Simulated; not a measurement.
# H₂O (triplet): one geometry, many settings at distance H1–H2 along a hydrogen transfer = 0.910 Å

Aim: run H₂O (triplet) at one geometry under a spread of methods and options, and see what each costs and gives.

Program: an electronic-structure code, Gaussian basis. Level of theory: the settings change from run to run. These are calculated values, not measurements.

5 further runs of the same task are left out: 4 that didn't finish, 1 set aside as unsound or not needed.

### Step 1. What is computed

The geometry derives from fragments relaxed apart (PBE0/def2-TZVP) and kept rigid, so it is no stationary point. A hydrogen atom is moved between rigid fragments.

3 atoms, charge 0, spin multiplicity 3.

Atoms are counted from 1 here; the program's logs count them from 0.

Bond lengths: H2–O3 1.056 Å.

As a file:

```csv
atom,x (Å),y (Å),z (Å)
H1,0.0000,0.0000,-0.9587
H2,0.0000,0.0000,-0.0487
O3,0.0000,0.0000,1.0073
```

### Step 2. HF/6-31++G**

Contents of in.yaml:

```yaml
crystal:
  periodic: [false, false, false]
  atoms:
    - {symbol: H, position_ang: [0.000000, 0.000000, -0.958667]}
    - {symbol: H, position_ang: [0.000000, 0.000000, -0.048667]}
    - {symbol: O, position_ang: [0.000000, 0.000000, 1.007333]}
basis:
  gaussian: {orbitals: "6-31++G**"}
magnetization: {spin_polarized: false, initial_magnetization: 2}
hamiltonian: {xc: hf}
output: {orbitals: {seedname: orbitals}}
```

Command:

```console
$ dft run in.yaml --threads 1 --pin off --events-out ev --progress --plain --max-ram 2393MiB
```

The log of the run:

```text
Functional definition: HF
  name "HF"
  cite "Fock, Z. Phys. 61, 126 (1930) doi:10.1007/BF01340294"
  parent pbe
  exchange = exact_x
  correlation = 0
318 factors; their error is unknown
mean field evaluation 1: about -2063.2387 eV, gradient 1.1e1 eV
mean field evaluation 2: about -2063.7136 eV, gradient 3.9e0 eV
mean field evaluation 4: about -2063.7896 eV, gradient 6.1e-1 eV
mean field evaluation 8: about -2063.8006 eV, gradient 3.7e-2 eV
mean field evaluation 16: about -2059.1462 eV, gradient 2.9e1 eV
mean field -2063.87441838 eV, -75.8459859310 hartree, gradient 8.4e-6 eV, S^2 2.000000; 0 other end points of the search recorded, 0 dependent functions left out
reference -2063.87441838 eV, -75.8459859310 hartree; 6, 4 occupied and 25, 27 virtual orbitals, 318 factors
Total energy: -2063.87441838 eV, -75.8459859310 hartree
```

Wall time 0.09 s (1 thread of Arm Neoverse V1, shared host).

### Step 3. CCSD/6-31++G**

Changes to in.yaml since step 2:

```diff
@@ -9,3 +9,3 @@
 magnetization: {spin_polarized: false, initial_magnetization: 2}
-hamiltonian: {xc: hf}
-output: {orbitals: {seedname: orbitals}}
+hamiltonian: {xc: {name: PBE0}}
+correlation: {method: ccsd, electrons: outside_noble_gas}
```

Launched as before.

The log of the run:

```text
Functional definition: PBE0
  name "PBE0"
  cite "Adamo & Barone, J. Chem. Phys. 110, 6158 (1999) doi:10.1063/1.478522"
  cite "Perdew, Burke & Ernzerhof, Phys. Rev. Lett. 77, 3865 (1996) doi:10.1103/PhysRevLett.77.3865"
  parent pbe
  parameter a = 0.25
  parameter kappa = 0.804
  parameter beta = 0.06672455060314922
  exchange = (1 - a)*pbe_x(kappa = kappa, mu = beta*pi^2/3) + a*exact_x
  correlation = pbe_c(beta = beta)
279 factors; integrals over basis functions are off by at most 1.4e-3 eV
mean field evaluation 1: about -2071.1889 eV, gradient 1.7e1 eV
mean field evaluation 2: about -2071.1880 eV, gradient 1.7e1 eV
mean field evaluation 4: about -2071.8524 eV, gradient 2.5e0 eV
mean field evaluation 8: about -2071.8699 eV, gradient 9.1e-2 eV
mean field evaluation 16: about -2071.8700 eV, gradient 2.1e-6 eV
mean field -2071.86999346 eV, -76.1398178959 hartree, gradient 2.1e-6 eV, S^2 2.000000; 0 other end points of the search recorded, 0 dependent functions left out
mean field evaluation 32: about -2062.1315 eV, gradient 2.2e-1 eV
1 core orbitals not correlated: weight in the atoms' cores, before any rotation towards them, 1.000 or more for the frozen orbitals, at most 0.000 for the correlated occupied ones
reference -2063.75691571 eV, -75.8416677876 hartree; 5, 3 occupied and 25, 27 virtual orbitals, 279 factors
second order -4.55431727 eV of doubles, -0.29578546 eV of singles
cycle   1  -5.02009104 eV  change   -1.6e-1 eV  update   4.7e-2
cycle   2  -5.13247635 eV  change   -1.1e-1 eV  update   1.5e-2
cycle   3  -5.17054108 eV  change   -3.8e-2 eV  update   6.9e-3
cycle   4  -5.17050607 eV  change    3.5e-5 eV  update   2.2e-3
cycle   5  -5.17056754 eV  change   -6.1e-5 eV  update   8.9e-4
cycle   6  -5.17090293 eV  change   -3.4e-4 eV  update   3.6e-4
cycle   7  -5.17093711 eV  change   -3.4e-5 eV  update   1.3e-4
cycle   8  -5.17096436 eV  change   -2.7e-5 eV  update   4.0e-5
cycle   9  -5.17097155 eV  change   -7.2e-6 eV  update   1.3e-5
cycle  10  -5.17096683 eV  change    4.7e-6 eV  update   5.0e-6
Total energy: -2068.92788254 eV, -76.0316973135 hartree
```

Wall time 0.79 s (1 thread of Arm Neoverse V1, shared host).

From the report: correlation -5.1710 eV; T1 0.021; largest double amplitude 0.05. The orbitals are Kohn-Sham ones, so correlation energy and T1 don't compare with those on Hartree-Fock orbitals.

### Step 4. CISD/cc-pVTZ-DK

Contents of in.yaml:

```yaml
crystal:
  periodic: [false, false, false]
  atoms:
    - {symbol: H, position_ang: [0.000000, 0.000000, -0.958667]}
    - {symbol: H, position_ang: [0.000000, 0.000000, -0.048667]}
    - {symbol: O, position_ang: [0.000000, 0.000000, 1.007333]}
basis:
  gaussian: {orbitals: cc-pVTZ-DK, fitting: {mean_field: def2-universal-jkfit}}
magnetization: {spin_polarized: false, initial_magnetization: 2}
correlation: {active_space: {ras: {orbitals: [3, 2, 52], electrons: 8, max_holes: 2, max_particles: 2}, fixed_orbitals: true}}
```

The command is unchanged.

The log of the run:

```text
Functional definition: HF
  name "HF"
  cite "Fock, Z. Phys. 61, 126 (1930) doi:10.1007/BF01340294"
  parent pbe
  exchange = exact_x
  correlation = 0
113 factors; integrals over basis functions are off by at most 1.1e0 eV
mean field evaluation 1: about -2065.4854 eV, gradient 1.1e1 eV
mean field evaluation 2: about -2065.9330 eV, gradient 3.9e0 eV
mean field evaluation 4: about -2066.0024 eV, gradient 6.9e-1 eV
mean field evaluation 8: about -2066.0146 eV, gradient 3.2e-6 eV
mean field evaluation 16: about -2066.0146 eV, gradient 2.0e-4 eV
mean field -2066.01457470 eV, -75.9246352254 hartree, gradient 3.2e-6 eV, S^2 2.000000; 5 other end points of the search recorded, 0 dependent functions left out
reference -2066.01457470 eV, -75.9246352254 hartree; 6, 4 occupied and 52, 54 virtual orbitals, 113 factors
state -2072.33620461 eV, -76.1569508396 hartree
Total energy: -2072.33620461 eV, -76.1569508396 hartree
Relativity: scalar
```

Run time: 2.7 s. Hardware: 1 thread of Arm Neoverse V1, shared host.

From the report: 57,740 determinants.

### Step 5. MRCISD+Q(6,4)/STO-3G

Contents of in.yaml:

```yaml
crystal:
  periodic: [false, false, false]
  atoms:
    - {symbol: H, position_ang: [0.000000, 0.000000, -0.958667]}
    - {symbol: H, position_ang: [0.000000, 0.000000, -0.048667]}
    - {symbol: O, position_ang: [0.000000, 0.000000, 1.007333]}
basis:
  gaussian: {orbitals: STO-3G, fitting: {mean_field: def2-universal-jkfit}}
magnetization: {spin_polarized: false, initial_magnetization: 2}
hamiltonian: {pseudopotentials: {relativity: scalar}}
correlation: {method: fic_mrcisd_q, electrons: valence, active_space: {window: {electrons: 6, orbitals: 4}}}
scf: {lower_state_search: off}
```

Same command.

The log of the run:

```text
Functional definition: HF
  name "HF"
  cite "Fock, Z. Phys. 61, 126 (1930) doi:10.1007/BF01340294"
  parent pbe
  exchange = exact_x
  correlation = 0
these checks for a lower state are left out or cut short: stability, starts, cluster_reference, orbital_swaps, neighbouring_geometries, increment
113 factors; integrals over basis functions are off by at most 5.1e-3 eV
mean field evaluation 1: about -2036.5099 eV, gradient 7.3e0 eV
mean field evaluation 2: about -2036.8154 eV, gradient 2.2e0 eV
mean field evaluation 4: about -2036.8485 eV, gradient 3.9e-1 eV
mean field evaluation 8: about -2036.8555 eV, gradient 2.8e-6 eV
mean field -2036.85547444 eV, -74.8530580554 hartree, gradient 2.8e-6 eV, S^2 2.000000; 0 other end points of the search recorded, 0 dependent functions left out
reference -2036.85547444 eV, -74.8530580554 hartree; 6, 4 occupied and 1, 3 virtual orbitals, 113 factors
state -2036.85547444 eV, -74.8530580554 hartree
contracted CI cycle   1: correlation 0.00000000 eV, 0.0000000000 hartree, residual 6.79e0 eV
contracted CI cycle   2: correlation -1.07867627 eV, -0.0396406216 hartree, residual 1.59e0 eV
contracted CI cycle   3: correlation -1.12151018 eV, -0.0412147390 hartree, residual 2.62e-1 eV
contracted CI cycle   4: correlation -1.12264807 eV, -0.0412565556 hartree, residual 3.90e-2 eV
contracted CI cycle   5: correlation -1.12267901 eV, -0.0412576927 hartree, residual 5.99e-3 eV
contracted CI cycle   6: correlation -1.12267975 eV, -0.0412577200 hartree, residual 1.33e-3 eV
contracted CI cycle   7: correlation -1.12267979 eV, -0.0412577213 hartree, residual 2.64e-4 eV
contracted CI cycle   1: correlation 0.00000000 eV, 0.0000000000 hartree, residual 6.79e0 eV
contracted CI cycle   2: correlation -1.07867627 eV, -0.0396406216 hartree, residual 1.59e0 eV
contracted CI cycle   3: correlation -1.12151018 eV, -0.0412147390 hartree, residual 2.62e-1 eV
contracted CI cycle   4: correlation -1.12264807 eV, -0.0412565556 hartree, residual 3.90e-2 eV
contracted CI cycle   5: correlation -1.12267901 eV, -0.0412576927 hartree, residual 5.99e-3 eV
contracted CI cycle   6: correlation -1.12267975 eV, -0.0412577200 hartree, residual 1.33e-3 eV
contracted CI cycle   7: correlation -1.12267979 eV, -0.0412577213 hartree, residual 2.64e-4 eV
state -2036.85547444 eV, -74.8530580554 hartree; corrected -2038.01167537 eV, -74.8955476559 hartree
WARN: 2 active orbitals are nearly empty or full. The corrections depend on them more than the energy does, and are more stable in an active space without them
Total energy: -2038.01167537 eV, -74.8955476559 hartree
Relativity: scalar
Checks for a lower state left out: stability, starts, cluster_reference, orbital_swaps, neighbouring_geometries, increment
```

It took 0.3 s on 1 thread of Arm Neoverse V1, shared host.

From the report: 4 determinants; active occupations 2.00, 2.00, 1.00, 1.00. The report marks this result as in doubt.

### Step 6. The runs in one table

 † marks a result that the program doubts.

```csv
level,correlated,functions,energy (eV),time
HF/6-31++G**,,31,-2063.8744,0.09 s
CCSD/6-31++G** (on PBE0 orbitals),outside noble gas,31,-2068.9279,0.79 s
CISD/cc-pVTZ-DK,outside noble gas,58,-2072.3362,2.7 s
"MRCISD+Q(6,4)/STO-3G (relativity set) †",valence,7,-2038.0117,0.3 s
```

### Step 7. Outcome

| quantity | value |
| --- | --- |
| runs | 4 |
| quickest | HF/6-31++G**, 0.09 s |
| slowest | CISD/cc-pVTZ-DK, 2.7 s |

Total energies in different bases, with other cores or another treatment of relativity can't be set against each other. CISD/cc-pVTZ-DK took 30 times as long as HF/6-31++G**; the jobs differ in more than the method.
